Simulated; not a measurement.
**BSi₂ (quartet): SPW92, PBE, r2SCAN, PBE0, B3LYP over vertical spin and charge gaps and displaced geometries, cc-pVDZ**

How well do these functionals follow the top wave-function level for BSi₂ (quartet) over vertical spin and charge gaps and displaced geometries?

Method: cc-pVDZ, all electrons in the functionals; program: unnamed code, Gaussian basis.

The runs, in order: SPW92, PBE, r2SCAN, PBE0, B3LYP, at charge 0, quartet; charge 0, doublet; charge 0, sextet; charge 1, triplet; charge 1, quintet; displaced geometry v1; displaced geometry v2 (not every functional at every point).

20 further runs of the same task are left out: 9 that didn't finish, 11 set aside as unsound or not needed. Runs told in other sessions of the task aren't counted.

## (1) What is computed

The geometry is a PBE0/def2-TZVP stationary point (not a proven minimum).

3 atoms, charge 0, spin multiplicity 4.

Atoms are counted from 1 here; the program's logs count them from 0.

Bond lengths: Si1–B2 1.955 Å, B2–Si3 1.955 Å. Angles: Si1–B2–Si3 180.0°.

No dispersion term is added. B3LYP takes the VWN-RPA correlation.

The geometry shown and the zero of energy belong to the point charge 0, quartet. The yardstick, UCCSD(T), and other wave-function levels (R restricted, U unrestricted, valence and pair active spaces) come from earlier runs.

## (2) SPW92, charge 0, quartet

File in.yaml:

```yaml
crystal:
  periodic: [false, false, false]
  atoms:
    - {symbol: Si, position_ang: [0.000000, 0.000000, 1.954501]}
    - {symbol: B, position_ang: [0.000000, 0.000000, 0.000000]}
    - {symbol: Si, position_ang: [0.000000, 0.000000, -1.954501]}
basis:
  gaussian: {orbitals: cc-pVDZ}
magnetization: {spin_polarized: true, initial_magnetization: 3}
hamiltonian: {xc: {name: SPW92}}
```

Command:

```console
$ dft run in.yaml --threads 1 --pin off --events-out ev --progress --plain --max-ram 2393MiB
```

Standard output (excerpt; [...] marks lines left out):

```text
Functional definition: SPW92
  name "SPW92"
  cite "Dirac, Proc. Camb. Phil. Soc. 26, 376 (1930) doi:10.1017/S0305004100016108"
  cite "Slater, Phys. Rev. 81, 385 (1951) doi:10.1103/PhysRev.81.385"
  cite "Perdew & Wang, Phys. Rev. B 45, 13244 (1992) doi:10.1103/PhysRevB.45.13244"
[...]
630 factors; their error is unknown
[...]
mean field -16354.61790130 eV, -601.0211223145 hartree, gradient 6.2e-6 eV, S^2 3.755400; 13 other end points of the search recorded, 0 dependent functions left out
reference -16354.61792730 eV, -601.0211232699 hartree; 18, 15 occupied and 32, 35 virtual orbitals, 630 factors
Total energy: -16354.61792730 eV, -601.0211232699 hartree
```

Run time: 3.3 s. Hardware: 1 thread of Intel Xeon Platinum 8488C, shared host.

From the report: ⟨S²⟩ of the determinant 3.755 (pure quartet: 3.75).

## (3) SPW92, charge 1, triplet

in.yaml: that of step 2 with these lines changed.

```diff
@@ -8,3 +8,4 @@
   gaussian: {orbitals: cc-pVDZ}
-magnetization: {spin_polarized: true, initial_magnetization: 3}
+total_charge: 1
+magnetization: {spin_polarized: true, initial_magnetization: 2}
 hamiltonian: {xc: {name: SPW92}}
```

The command is unchanged.

Standard output (excerpt; [...] marks lines left out):

```text
Functional definition: SPW92
  name "SPW92"
  cite "Dirac, Proc. Camb. Phil. Soc. 26, 376 (1930) doi:10.1017/S0305004100016108"
  cite "Slater, Phys. Rev. 81, 385 (1951) doi:10.1103/PhysRev.81.385"
  cite "Perdew & Wang, Phys. Rev. B 45, 13244 (1992) doi:10.1103/PhysRevB.45.13244"
[...]
630 factors; their error is unknown
[...]
mean field -16347.63109217 eV, -600.7643618147 hartree, gradient 3.6e-6 eV, S^2 2.003999; 9 other end points of the search recorded, 0 dependent functions left out
reference -16347.63111818 eV, -600.7643627707 hartree; 17, 15 occupied and 33, 35 virtual orbitals, 630 factors
Total energy: -16347.63111818 eV, -600.7643627707 hartree
```

It took 1.9 s on 1 thread of Intel Xeon Platinum 8488C, shared host.

From the report: ⟨S²⟩ of the determinant 2.004 (pure triplet: 2.00).

From charge 0, quartet: +674.1 kJ/mol.

## (4) SPW92, charge 1, quintet

in.yaml: that of step 3 with these lines changed.

```diff
@@ -9,3 +9,3 @@
 total_charge: 1
-magnetization: {spin_polarized: true, initial_magnetization: 2}
+magnetization: {spin_polarized: true, initial_magnetization: 4}
 hamiltonian: {xc: {name: SPW92}}
```

The command is unchanged.

Standard output (excerpt; [...] marks lines left out):

```text
Functional definition: SPW92
  name "SPW92"
  cite "Dirac, Proc. Camb. Phil. Soc. 26, 376 (1930) doi:10.1017/S0305004100016108"
  cite "Slater, Phys. Rev. 81, 385 (1951) doi:10.1103/PhysRev.81.385"
  cite "Perdew & Wang, Phys. Rev. B 45, 13244 (1992) doi:10.1103/PhysRevB.45.13244"
[...]
630 factors; their error is unknown
[...]
mean field -16346.44595770 eV, -600.7208089264 hartree, gradient 2.3e-5 eV, S^2 6.001905; 8 other end points of the search recorded, 0 dependent functions left out
reference -16346.44598406 eV, -600.7208098953 hartree; 18, 14 occupied and 32, 36 virtual orbitals, 630 factors
Total energy: -16346.44598406 eV, -600.7208098953 hartree
```

Wall time 1.9 s (1 thread of Intel Xeon Platinum 8488C, shared host).

From the report: ⟨S²⟩ of the determinant 6.002 (pure quintet: 6.00).

From charge 0, quartet: +788.5 kJ/mol.

## (5) SPW92, displaced geometry v1

File in.yaml:

```yaml
crystal:
  periodic: [false, false, false]
  atoms:
    - {symbol: Si, position_ang: [-0.015433, -0.009008, 1.976141]}
    - {symbol: B, position_ang: [-0.016266, -0.025151, 0.010487]}
    - {symbol: Si, position_ang: [0.031698, 0.034159, -1.986628]}
basis:
  gaussian: {orbitals: cc-pVDZ}
magnetization: {spin_polarized: true, initial_magnetization: 3}
hamiltonian: {xc: {name: SPW92}}
```

Same command.

Standard output (excerpt; [...] marks lines left out):

```text
Functional definition: SPW92
  name "SPW92"
  cite "Dirac, Proc. Camb. Phil. Soc. 26, 376 (1930) doi:10.1017/S0305004100016108"
  cite "Slater, Phys. Rev. 81, 385 (1951) doi:10.1103/PhysRev.81.385"
  cite "Perdew & Wang, Phys. Rev. B 45, 13244 (1992) doi:10.1103/PhysRevB.45.13244"
[...]
630 factors; their error is unknown
[...]
mean field -16354.62103763 eV, -601.0212375726 hartree, gradient 1.8e-6 eV, S^2 3.755410; 12 other end points of the search recorded, 0 dependent functions left out
reference -16354.62106377 eV, -601.0212385331 hartree; 18, 15 occupied and 32, 35 virtual orbitals, 630 factors
Total energy: -16354.62106377 eV, -601.0212385331 hartree
```

Wall time 6.5 s (1 thread of Intel Xeon Platinum 8488C, shared host).

From the report: ⟨S²⟩ of the determinant 3.755 (pure quartet: 3.75).

From charge 0, quartet: -0.3 kJ/mol.

## (6) PBE, charge 0, quartet

File in.yaml:

```yaml
crystal:
  periodic: [false, false, false]
  atoms:
    - {symbol: Si, position_ang: [0.000000, 0.000000, 1.954501]}
    - {symbol: B, position_ang: [0.000000, 0.000000, 0.000000]}
    - {symbol: Si, position_ang: [0.000000, 0.000000, -1.954501]}
basis:
  gaussian: {orbitals: cc-pVDZ}
magnetization: {spin_polarized: true, initial_magnetization: 3}
hamiltonian: {xc: {name: PBE}}
output: {orbitals: {seedname: orbitals}}
```

Launched as before.

Standard output (excerpt; [...] marks lines left out):

```text
Functional definition: PBE
  name "PBE"
  cite "Perdew, Burke & Ernzerhof, Phys. Rev. Lett. 77, 3865 (1996) doi:10.1103/PhysRevLett.77.3865"
  parent pbe
[...]
630 factors; their error is unknown
[...]
mean field -16416.44703679 eV, -603.2933011345 hartree, gradient 3.5e-6 eV, S^2 3.761779; 12 other end points of the search recorded, 0 dependent functions left out
reference -16416.44706736 eV, -603.2933022581 hartree; 18, 15 occupied and 32, 35 virtual orbitals, 630 factors
Total energy: -16416.44706736 eV, -603.2933022581 hartree
```

Wall time 5.5 s (1 thread of Intel Xeon Platinum 8488C, shared host).

From the report: ⟨S²⟩ of the determinant 3.762 (pure quartet: 3.75).

## (7) PBE, charge 0, doublet

in.yaml: that of step 6 with these lines changed.

```diff
@@ -8,3 +8,3 @@
   gaussian: {orbitals: cc-pVDZ}
-magnetization: {spin_polarized: true, initial_magnetization: 3}
+magnetization: {spin_polarized: true, initial_magnetization: 1}
 hamiltonian: {xc: {name: PBE}}
```

Launched as before.

Standard output (excerpt; [...] marks lines left out):

```text
Functional definition: PBE
  name "PBE"
  cite "Perdew, Burke & Ernzerhof, Phys. Rev. Lett. 77, 3865 (1996) doi:10.1103/PhysRevLett.77.3865"
  parent pbe
[...]
630 factors; their error is unknown
[...]
mean field -16417.27064376 eV, -603.3235681325 hartree, gradient 1.9e-6 eV, S^2 0.753042; 15 other end points of the search recorded, 0 dependent functions left out
reference -16417.27067283 eV, -603.3235692006 hartree; 17, 16 occupied and 33, 34 virtual orbitals, 630 factors
Total energy: -16417.27067283 eV, -603.3235692006 hartree
```

Wall time 8 s (1 thread of Intel Xeon Platinum 8488C, shared host).

From the report: ⟨S²⟩ of the determinant 0.753 (pure doublet: 0.75).

From charge 0, quartet: -79.5 kJ/mol.

## (8) PBE, charge 0, sextet

in.yaml: that of step 7 with these lines changed.

```diff
@@ -8,3 +8,3 @@
   gaussian: {orbitals: cc-pVDZ}
-magnetization: {spin_polarized: true, initial_magnetization: 1}
+magnetization: {spin_polarized: true, initial_magnetization: 5}
 hamiltonian: {xc: {name: PBE}}
```

Same command.

Standard output (excerpt; [...] marks lines left out):

```text
Functional definition: PBE
  name "PBE"
  cite "Perdew, Burke & Ernzerhof, Phys. Rev. Lett. 77, 3865 (1996) doi:10.1103/PhysRevLett.77.3865"
  parent pbe
[...]
630 factors; their error is unknown
[...]
mean field -16415.56075480 eV, -603.2607308723 hartree, gradient 4.5e-5 eV, S^2 8.753383; 2 other end points of the search recorded, 0 dependent functions left out
reference -16415.56078702 eV, -603.2607320561 hartree; 19, 14 occupied and 31, 36 virtual orbitals, 630 factors
Total energy: -16415.56078702 eV, -603.2607320561 hartree
```

Run time: 0.93 s. Hardware: 1 thread of Intel Xeon Platinum 8488C, shared host.

From the report: ⟨S²⟩ of the determinant 8.753 (pure sextet: 8.75).

From charge 0, quartet: +85.5 kJ/mol.

## (9) PBE, charge 1, triplet

in.yaml: that of step 8 with these lines changed.

```diff
@@ -8,3 +8,4 @@
   gaussian: {orbitals: cc-pVDZ}
-magnetization: {spin_polarized: true, initial_magnetization: 5}
+total_charge: 1
+magnetization: {spin_polarized: true, initial_magnetization: 2}
 hamiltonian: {xc: {name: PBE}}
```

Same command.

Standard output (excerpt; [...] marks lines left out):

```text
Functional definition: PBE
  name "PBE"
  cite "Perdew, Burke & Ernzerhof, Phys. Rev. Lett. 77, 3865 (1996) doi:10.1103/PhysRevLett.77.3865"
  parent pbe
[...]
630 factors; their error is unknown
[...]
mean field -16409.46166526 eV, -603.0365934657 hartree, gradient 3.9e-6 eV, S^2 2.007578; 8 other end points of the search recorded, 0 dependent functions left out
reference -16409.46169499 eV, -603.0365945583 hartree; 17, 15 occupied and 33, 35 virtual orbitals, 630 factors
Total energy: -16409.46169499 eV, -603.0365945583 hartree
```

Wall time 5.5 s (1 thread of Intel Xeon Platinum 8488C, shared host).

From the report: ⟨S²⟩ of the determinant 2.008 (pure triplet: 2.00).

From charge 0, quartet: +674.0 kJ/mol.

## (10) PBE, charge 1, quintet

in.yaml: that of step 9 with these lines changed.

```diff
@@ -9,3 +9,3 @@
 total_charge: 1
-magnetization: {spin_polarized: true, initial_magnetization: 2}
+magnetization: {spin_polarized: true, initial_magnetization: 4}
 hamiltonian: {xc: {name: PBE}}
```

The command is unchanged.

Standard output (excerpt; [...] marks lines left out):

```text
Functional definition: PBE
  name "PBE"
  cite "Perdew, Burke & Ernzerhof, Phys. Rev. Lett. 77, 3865 (1996) doi:10.1103/PhysRevLett.77.3865"
  parent pbe
[...]
630 factors; their error is unknown
[...]
mean field -16408.33123528 eV, -602.9950509303 hartree, gradient 3.7e-5 eV, S^2 6.003041; 9 other end points of the search recorded, 0 dependent functions left out
reference -16408.33126753 eV, -602.9950521154 hartree; 18, 14 occupied and 32, 36 virtual orbitals, 630 factors
Total energy: -16408.33126753 eV, -602.9950521154 hartree
```

Wall time 3.9 s (1 thread of Intel Xeon Platinum 8488C, shared host).

From the report: ⟨S²⟩ of the determinant 6.003 (pure quintet: 6.00).

From charge 0, quartet: +783.1 kJ/mol.

## (11) PBE, displaced geometry v1

File in.yaml:

```yaml
crystal:
  periodic: [false, false, false]
  atoms:
    - {symbol: Si, position_ang: [-0.015433, -0.009008, 1.976141]}
    - {symbol: B, position_ang: [-0.016266, -0.025151, 0.010487]}
    - {symbol: Si, position_ang: [0.031698, 0.034159, -1.986628]}
basis:
  gaussian: {orbitals: cc-pVDZ}
magnetization: {spin_polarized: true, initial_magnetization: 3}
hamiltonian: {xc: {name: PBE}}
output: {orbitals: {seedname: orbitals}}
```

The command is unchanged.

Standard output (excerpt; [...] marks lines left out):

```text
Functional definition: PBE
  name "PBE"
  cite "Perdew, Burke & Ernzerhof, Phys. Rev. Lett. 77, 3865 (1996) doi:10.1103/PhysRevLett.77.3865"
  parent pbe
[...]
630 factors; their error is unknown
[...]
mean field -16416.46116404 eV, -603.2938203013 hartree, gradient 1.9e-6 eV, S^2 3.761857; 13 other end points of the search recorded, 0 dependent functions left out
reference -16416.46119480 eV, -603.2938214317 hartree; 18, 15 occupied and 32, 35 virtual orbitals, 630 factors
Total energy: -16416.46119480 eV, -603.2938214317 hartree
```

Run time: 14 s. Hardware: 1 thread of Intel Xeon Platinum 8488C, shared host.

From the report: ⟨S²⟩ of the determinant 3.762 (pure quartet: 3.75).

From charge 0, quartet: -1.4 kJ/mol.

## (12) PBE, displaced geometry v2

File in.yaml:

```yaml
crystal:
  periodic: [false, false, false]
  atoms:
    - {symbol: Si, position_ang: [0.084376, 0.005225, 1.949499]}
    - {symbol: B, position_ang: [-0.080498, 0.013599, 0.006591]}
    - {symbol: Si, position_ang: [-0.003878, -0.018825, -1.956090]}
basis:
  gaussian: {orbitals: cc-pVDZ}
magnetization: {spin_polarized: true, initial_magnetization: 3}
hamiltonian: {xc: {name: PBE}}
output: {orbitals: {seedname: orbitals}}
```

Same command.

Standard output (excerpt; [...] marks lines left out):

```text
Functional definition: PBE
  name "PBE"
  cite "Perdew, Burke & Ernzerhof, Phys. Rev. Lett. 77, 3865 (1996) doi:10.1103/PhysRevLett.77.3865"
  parent pbe
[...]
630 factors; their error is unknown
[...]
mean field -16416.44584201 eV, -603.2932572273 hartree, gradient 9.9e-6 eV, S^2 3.761900; 13 other end points of the search recorded, 0 dependent functions left out
reference -16416.44587275 eV, -603.2932583569 hartree; 18, 15 occupied and 32, 35 virtual orbitals, 630 factors
Total energy: -16416.44587275 eV, -603.2932583569 hartree
```

Wall time 10 s (1 thread of Intel Xeon Platinum 8488C, shared host).

From the report: ⟨S²⟩ of the determinant 3.762 (pure quartet: 3.75).

From charge 0, quartet: +0.1 kJ/mol.

## (13) r2SCAN, charge 0, quartet

File in.yaml:

```yaml
crystal:
  periodic: [false, false, false]
  atoms:
    - {symbol: Si, position_ang: [0.000000, 0.000000, 1.954501]}
    - {symbol: B, position_ang: [0.000000, 0.000000, 0.000000]}
    - {symbol: Si, position_ang: [0.000000, 0.000000, -1.954501]}
basis:
  gaussian: {orbitals: cc-pVDZ}
magnetization: {spin_polarized: true, initial_magnetization: 3}
hamiltonian: {xc: {name: r2SCAN}}
output: {forces: true}
```

The command is unchanged.

Standard output:

```text
Functional definition: r2SCAN
  name "r2SCAN"
  cite "Furness, Kaplan, Ning, Perdew & Sun, J. Phys. Chem. Lett. 11, 8208 (2020) doi:10.1021/acs.jpclett.0c02405"
  cite "Furness, Kaplan, Ning, Perdew & Sun, J. Phys. Chem. Lett. 11, 9248 (2020) doi:10.1021/acs.jpclett.0c03077"
  parent r2scan
  parameter k0 = 0.174
  parameter k1 = 0.065
  parameter a1 = 4.9479
  exchange = r2scan_x(k0 = k0, k1 = k1, a1 = a1)
  correlation = r2scan_c
630 factors; their error is unknown
mean field evaluation 1: about -16421.7386 eV, gradient 1.4e1 eV
mean field evaluation 2: about -16419.1242 eV, gradient 2.1e1 eV
mean field evaluation 4: about -16423.4927 eV, gradient 2.8e-1 eV
mean field evaluation 8: about -16423.4730 eV, gradient 3.4e-3 eV
mean field evaluation 16: about -16423.4730 eV, gradient 2.2e-5 eV
mean field evaluation 32: about -16423.2330 eV, gradient 3.1e-6 eV
mean field evaluation 64: about -16423.2340 eV, gradient 1.2e-1 eV
mean field evaluation 96: about -16423.4569 eV, gradient 2.6e-1 eV
mean field -16423.47296848 eV, -603.5514993618 hartree, gradient 1.9e-6 eV, S^2 3.771749; 13 other end points of the search recorded, 0 dependent functions left out
the calculation of the forces begins
reference -16423.47297842 eV, -603.5514997272 hartree; 18, 15 occupied and 32, 35 virtual orbitals, 630 factors
Total energy: -16423.47297842 eV, -603.5514997272 hartree
Atom 0 at     0.000000     0.000000     1.954501 Å, force     0.000000     0.000000     0.348531 eV/Å
Atom 1 at     0.000000     0.000000     0.000000 Å, force    -0.000000     0.000000    -0.000000 eV/Å
Atom 2 at     0.000000     0.000000    -1.954501 Å, force     0.000000    -0.000000    -0.348531 eV/Å
Dipole moment:     0.000000     0.000000    -0.000000 e Å
```

Wall time 14 s (1 thread of Intel Xeon Platinum 8488C, shared host).

From the report: ⟨S²⟩ of the determinant 3.772 (pure quartet: 3.75).

## (14) r2SCAN, charge 0, doublet

in.yaml: that of step 13 with these lines changed.

```diff
@@ -8,4 +8,3 @@
   gaussian: {orbitals: cc-pVDZ}
-magnetization: {spin_polarized: true, initial_magnetization: 3}
+magnetization: {spin_polarized: true, initial_magnetization: 1}
 hamiltonian: {xc: {name: r2SCAN}}
-output: {forces: true}
```

The command is unchanged.

Standard output (excerpt; [...] marks lines left out):

```text
Functional definition: r2SCAN
  name "r2SCAN"
  cite "Furness, Kaplan, Ning, Perdew & Sun, J. Phys. Chem. Lett. 11, 8208 (2020) doi:10.1021/acs.jpclett.0c02405"
  cite "Furness, Kaplan, Ning, Perdew & Sun, J. Phys. Chem. Lett. 11, 9248 (2020) doi:10.1021/acs.jpclett.0c03077"
  parent r2scan
[...]
630 factors; their error is unknown
[...]
mean field -16424.14905366 eV, -603.5763450341 hartree, gradient 1.8e-6 eV, S^2 0.937218; 20 other end points of the search recorded, 0 dependent functions left out
reference -16424.14906317 eV, -603.5763453835 hartree; 17, 16 occupied and 33, 34 virtual orbitals, 630 factors
Total energy: -16424.14906317 eV, -603.5763453835 hartree
```

Wall time 35 s (1 thread of Intel Xeon Platinum 8488C, shared host).

From the report: ⟨S²⟩ of the determinant 0.937 (pure doublet: 0.75).

From charge 0, quartet: -65.2 kJ/mol.

[end of part 1 of 3]
